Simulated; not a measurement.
Results of LDA (PAW) for PbCl2 (Pnma, No. 62).

Settings: plane-wave cutoff 500 eV, 8×4×4 k mesh (along the axes of the cell as run), gaussian smearing 0.02 eV, scalar-relativistic PAW data made under PBE.

Cell (relaxed at this level):

Space group Pnma (No. 62); a = 7.403 Å, b = 4.409 Å, c = 8.901 Å, α = β = γ = 90.00°

```json
[
 {"atom": "Pb", "site": "4c", "symmetry": ".m.", "x": "0.2386", "y": "0.2500", "z": "0.1011"},
 {"atom": "Cl", "site": "4c", "symmetry": ".m.", "x": "0.1414", "y": "0.2500", "z": "0.4247"},
 {"atom": "Cl", "site": "4c", "symmetry": ".m.", "x": "0.0225", "y": "0.2500", "z": "0.8371"}
]
```

Question: Estimate the band gap that the calculation returns.

Answer: 
band gap: 3.64 eV (on the SCF k mesh)

Measured, for comparison: band gap 4.86 eV (temperature not stated, no zero-point or thermal correction; as tabulated in Jishi et al. (2016), arXiv:1606.03425).

Note: the volume lies 7 % below that of the published cell.

Spin–orbit coupling is not included; with these elements it can move the gap by several tenths of an eV or more.

Cost on a shared machine: very roughly 8 core-minutes.
